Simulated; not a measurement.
# BO+ (triplet): correlated methods under varied settings

Aim: run BO+ (triplet) at one geometry under a spread of methods and options, and see what each costs and gives.

Program: an electronic-structure code, Gaussian basis. Level of theory: the settings change from run to run. These are calculated values, not measurements.

16 further runs of the same task are left out: 2 for a known fault of the program, 3 that didn't finish, 11 set aside as unsound or not needed. Runs told in other sessions of the task aren't counted.

### 1 What is computed

The geometry is a PBE0/def2-TZVP stationary point (not a proven minimum) of the parent state, kept for this charge and spin.

2 atoms, charge 1, spin multiplicity 3.

Atoms are counted from 1 here; the program's logs count them from 0.

Bond lengths: B1–O2 1.201 Å.

### 2 NEVPT4(SD)(4,6)/STO-3G

Input file in.yaml:

```yaml
crystal:
  periodic: [false, false, false]
  atoms:
    - {symbol: B, position_ang: [0.000000, 0.000000, 0.000000]}
    - {symbol: O, position_ang: [0.000000, 0.000000, 1.200581]}
basis:
  gaussian: {orbitals: STO-3G}
total_charge: 1
magnetization: {spin_polarized: false, initial_magnetization: 2}
correlation: {method: fic_nevpt4_sd, electrons: all, active_space: {window: {electrons: 4, orbitals: 6}}}
```

Started as:

```
> dft run in.yaml --threads 1 --pin off --events-out ev --progress --plain --max-ram 2393MiB
```

Standard output:

```text
Functional definition: HF
  name "HF"
  cite "Fock, Z. Phys. 61, 126 (1930) doi:10.1007/BF01340294"
  parent pbe
  exchange = exact_x
  correlation = 0
135 factors; integrals over basis functions are off by at most 5.1e-5 eV
mean field evaluation 1: about -2659.0399 eV, gradient 2.1e1 eV
mean field evaluation 2: about -2659.0576 eV, gradient 2.1e1 eV
mean field evaluation 4: about -2661.4439 eV, gradient 1.9e0 eV
mean field evaluation 8: about -2661.4812 eV, gradient 3.9e-2 eV
mean field evaluation 16: about -2661.4812 eV, gradient 1.4e-2 eV
mean field evaluation 32: about -2659.9929 eV, gradient 9.5e-5 eV
mean field -2661.48116405 eV, -97.8076287622 hartree, gradient 8.3e-7 eV, S^2 2.000000; 6 other end points of the search recorded, 0 dependent functions left out
reference -2661.48116405 eV, -97.8076287622 hartree; 7, 5 occupied and 3, 5 virtual orbitals, 135 factors
state -2662.36911252 eV, -97.8402602666 hartree
state -2662.36911252 eV, -97.8402602666 hartree; corrected -2663.29189921 eV, -97.8741720520 hartree
Total energy: -2663.29189921 eV, -97.8741720520 hartree
```

Run time: 0.42 s. Hardware: 1 thread of Arm Neoverse V2, shared host.

From the report: 56 determinants; active occupations 1.95, 1.00, 0.99, 0.05, 0.01, 0.00.

### 3 MRCISD+Q(6,7)/def2-SVP

Input file in.yaml:

```yaml
crystal:
  periodic: [false, false, false]
  atoms:
    - {symbol: B, position_ang: [0.000000, 0.000000, 0.000000]}
    - {symbol: O, position_ang: [0.000000, 0.000000, 1.200581]}
basis:
  gaussian: {orbitals: def2-SVP, point_charges: [{charge: -1.00, position_ang: [4.352, -0.676, 0.212]}]}
total_charge: 1
magnetization: {spin_polarized: false, initial_magnetization: 2}
correlation: {method: fic_mrcisd_q, electrons: all, active_space: {window: {electrons: 6, orbitals: 7}}}
```

Launched as before.

Standard output:

```text
Functional definition: HF
  name "HF"
  cite "Fock, Z. Phys. 61, 126 (1930) doi:10.1007/BF01340294"
  parent pbe
  exchange = exact_x
  correlation = 0
272 factors; integrals over basis functions are off by at most 1.1e-3 eV
mean field evaluation 1: about -2693.5286 eV, gradient 3.8e1 eV
mean field evaluation 2: about -2693.5311 eV, gradient 3.8e1 eV
mean field evaluation 4: about -2697.2448 eV, gradient 2.5e0 eV
mean field evaluation 8: about -2697.2931 eV, gradient 3.3e-2 eV
mean field evaluation 16: about -2697.2520 eV, gradient 1.7e0 eV
mean field evaluation 32: about -2697.2931 eV, gradient 3.1e-2 eV
mean field -2697.29316614 eV, -99.1236955648 hartree, gradient 1.1e-6 eV, S^2 2.000000; 5 other end points of the search recorded, 0 dependent functions left out
reference -2697.29316614 eV, -99.1236955648 hartree; 7, 5 occupied and 21, 23 virtual orbitals, 272 factors
state -2699.26475355 eV, -99.1961500656 hartree
contracted CI cycle   1: correlation 0.00000000 eV, 0.0000000000 hartree, residual 2.11e1 eV
contracted CI cycle   2: correlation -3.07065411 eV, -0.1128444573 hartree, residual 3.51e0 eV
contracted CI cycle   3: correlation -3.18177656 eV, -0.1169281317 hartree, residual 9.32e-1 eV
contracted CI cycle   4: correlation -3.19112088 eV, -0.1172715295 hartree, residual 3.34e-1 eV
contracted CI cycle   5: correlation -3.19234753 eV, -0.1173166080 hartree, residual 1.18e-1 eV
contracted CI cycle   6: correlation -3.19249378 eV, -0.1173219824 hartree, residual 3.77e-2 eV
contracted CI cycle   7: correlation -3.19250797 eV, -0.1173225041 hartree, residual 1.11e-2 eV
contracted CI cycle   8: correlation -3.19250916 eV, -0.1173225478 hartree, residual 3.21e-3 eV
contracted CI cycle   9: correlation -3.19250927 eV, -0.1173225517 hartree, residual 1.05e-3 eV
state -2699.26475355 eV, -99.1961500656 hartree; corrected -2702.55670088 eV, -99.3171268985 hartree
Total energy: -2702.55670088 eV, -99.3171268985 hartree
```

Wall time 3.5 s (1 thread of Arm Neoverse V2, shared host).

From the report: 1,225 determinants; active occupations 1.98, 1.97, 1.00, 0.99, 0.03, 0.02, 0.01.

### 4 CISD/cc-pVTZ

Input file in.yaml:

```yaml
crystal:
  periodic: [false, false, false]
  atoms:
    - {symbol: B, position_ang: [0.000000, 0.000000, 0.000000]}
    - {symbol: O, position_ang: [0.000000, 0.000000, 1.200581]}
basis:
  gaussian: {orbitals: cc-pVTZ}
total_charge: 1
magnetization: {spin_polarized: false, initial_magnetization: 2}
correlation: {active_space: {ras: {orbitals: [3, 2, 53], electrons: 8, max_holes: 2, max_particles: 2}, fixed_orbitals: true}}
accuracy: high
```

Same command.

Standard output:

```text
Functional definition: HF
  name "HF"
  cite "Fock, Z. Phys. 61, 126 (1930) doi:10.1007/BF01340294"
  parent pbe
  exchange = exact_x
  correlation = 0
848 factors; integrals over basis functions are off by at most 3.0e-9 eV
mean field evaluation 1: about -2693.2450 eV, gradient 4.2e1 eV
mean field evaluation 2: about -2693.2453 eV, gradient 4.3e1 eV
mean field evaluation 4: about -2697.1104 eV, gradient 3.1e0 eV
mean field evaluation 8: about -2697.1682 eV, gradient 6.2e-4 eV
mean field evaluation 16: about -2697.1680 eV, gradient 1.6e-1 eV
mean field -2697.16818782 eV, -99.1191026963 hartree, gradient 2.4e-8 eV, S^2 2.000000; 2 other end points of the search recorded, 0 dependent functions left out
reference -2697.16818782 eV, -99.1191026963 hartree; 7, 5 occupied and 53, 55 virtual orbitals, 848 factors
state -2703.31069325 eV, -99.3448356072 hartree
Total energy: -2703.31069325 eV, -99.3448356072 hartree
```

Wall time 2.7 s (1 thread of Arm Neoverse V2, shared host).

From the report: 59,400 determinants.

### 5 CASCI(4,5)/def2-SVP

Input file in.yaml:

```yaml
crystal:
  periodic: [false, false, false]
  atoms:
    - {symbol: B, position_ang: [0.000000, 0.000000, 0.000000]}
    - {symbol: O, position_ang: [0.000000, 0.000000, 1.200581]}
basis:
  gaussian: {orbitals: def2-SVP}
total_charge: 1
magnetization: {spin_polarized: false, initial_magnetization: 2}
correlation: {active_space: {window: {electrons: 4, orbitals: 5}, fixed_orbitals: true}}
output: {forces: true}
```

Same command.

Standard output:

```text
Functional definition: HF
  name "HF"
  cite "Fock, Z. Phys. 61, 126 (1930) doi:10.1007/BF01340294"
  parent pbe
  exchange = exact_x
  correlation = 0
272 factors; integrals over basis functions are off by at most 1.1e-3 eV
mean field evaluation 1: about -2690.1961 eV, gradient 3.8e1 eV
mean field evaluation 2: about -2690.1986 eV, gradient 3.8e1 eV
mean field evaluation 4: about -2693.9051 eV, gradient 2.5e0 eV
mean field evaluation 8: about -2693.9531 eV, gradient 5.4e-4 eV
mean field evaluation 16: about -2693.9531 eV, gradient 9.2e-5 eV
mean field -2693.95308406 eV, -99.0009498121 hartree, gradient 2.1e-6 eV, S^2 2.000000; 2 other end points of the search recorded, 0 dependent functions left out
reference -2693.95308406 eV, -99.0009498121 hartree; 7, 5 occupied and 21, 23 virtual orbitals, 272 factors
state -2694.21022093 eV, -99.0103994180 hartree
the calculation of the forces begins
Total energy: -2694.21022093 eV, -99.0103994180 hartree
Atom 0 at     0.000000     0.000000     0.000000 Å, force    -0.000000     0.000000    -7.105617 eV/Å
Atom 1 at     0.000000     0.000000     1.200581 Å, force     0.000000    -0.000000     7.105617 eV/Å
Dipole moment:    -0.000000     0.000000    -0.638571 e Å
```

Run time: 0.15 s. Hardware: 1 thread of Arm Neoverse V2, shared host.

From the report: 24 determinants; active occupations 1.99, 1.00, 1.00, 0.01, 0.00.

### 6 CCSDT on ROHF/STO-3G

Input file in.yaml:

```yaml
crystal:
  periodic: [false, false, false]
  atoms:
    - {symbol: B, position_ang: [0.000000, 0.000000, 0.000000]}
    - {symbol: O, position_ang: [0.000000, 0.000000, 1.200581]}
basis:
  gaussian: {orbitals: STO-3G}
total_charge: 1
magnetization: {spin_polarized: false, initial_magnetization: 2}
correlation: {method: ccsdt, electrons: all}
output: {forces: true}
```

The command is unchanged.

Standard output:

```text
Functional definition: HF
  name "HF"
  cite "Fock, Z. Phys. 61, 126 (1930) doi:10.1007/BF01340294"
  parent pbe
  exchange = exact_x
  correlation = 0
149 factors; integrals over basis functions are off by at most 3.9e-8 eV
mean field evaluation 1: about -2659.0399 eV, gradient 2.1e1 eV
mean field evaluation 2: about -2659.0577 eV, gradient 2.1e1 eV
mean field evaluation 4: about -2661.4440 eV, gradient 1.9e0 eV
mean field evaluation 8: about -2661.4812 eV, gradient 3.9e-2 eV
mean field evaluation 16: about -2661.4667 eV, gradient 5.2e-1 eV
mean field evaluation 32: about -2659.9930 eV, gradient 9.6e-5 eV
mean field evaluation 64: about -2659.4458 eV, gradient 1.3e1 eV
mean field -2661.48120215 eV, -97.8076301622 hartree, gradient 8.3e-7 eV, S^2 2.000000; 4 other end points of the search recorded, 0 dependent functions left out
mean field evaluation 96: about -2660.7167 eV, gradient 3.3e0 eV
mean field evaluation 128: about -2661.5016 eV, gradient 3.7e-1 eV
determinant -2661.48120215 eV, -97.8076301622 hartree, with singles and doubles -2663.22094826 eV, -97.8715646524 hartree
determinant -2659.99297604 eV, -97.7529388616 hartree, with singles and doubles -2662.00210105 eV, -97.8267728438 hartree
reference -2661.48120215 eV, -97.8076301622 hartree; 7, 5 occupied and 3, 5 virtual orbitals, 149 factors
second order -1.36218667 eV of doubles, -0.01144677 eV of singles
cycle   1  -1.50520076 eV  change   -1.3e-1 eV  update   8.1e-2
cycle   2  -1.71486705 eV  change   -2.1e-1 eV  update   3.6e-2
cycle   3  -1.85055056 eV  change   -1.4e-1 eV  update   2.3e-2
cycle   4  -1.86914930 eV  change   -1.9e-2 eV  update   9.0e-3
cycle   5  -1.87862307 eV  change   -9.5e-3 eV  update   6.0e-3
cycle   6  -1.88450592 eV  change   -5.9e-3 eV  update   2.2e-3
cycle   7  -1.88383214 eV  change    6.7e-4 eV  update   6.4e-4
cycle   8  -1.88459788 eV  change   -7.7e-4 eV  update   3.0e-4
cycle   9  -1.88469758 eV  change   -1.0e-4 eV  update   1.6e-4
cycle  10  -1.88446252 eV  change    2.4e-4 eV  update   7.6e-5
cycle  11  -1.88453745 eV  change   -7.5e-5 eV  update   3.6e-5
cycle  12  -1.88452730 eV  change    1.0e-5 eV  update   1.9e-5
cycle  13  -1.88455095 eV  change   -2.4e-5 eV  update   8.6e-6
cycle  14  -1.88454526 eV  change    5.7e-6 eV  update   4.0e-6
cycle  15  -1.88454309 eV  change    2.2e-6 eV  update   1.6e-6
cycle  16  -1.88454468 eV  change   -1.6e-6 eV  update   6.4e-7
cycle  17  -1.88454496 eV  change   -2.9e-7 eV  update   2.4e-7
the calculation of the forces begins
Total energy: -2663.36574711 eV, -97.8768859122 hartree
Atom 0 at     0.000000     0.000000     0.000000 Å, force    -0.000000    -0.000000   -13.796975 eV/Å
Atom 1 at     0.000000     0.000000     1.200581 Å, force    -0.000000    -0.000000    13.796975 eV/Å
Dipole moment:    -0.000000     0.000000    -0.480870 e Å
```

It took 0.66 s on 1 thread of Arm Neoverse V2, shared host.

From the report: correlation -1.8845 eV; T1 0.020; largest double amplitude 0.10.

(Continued in part 2 of 2.)
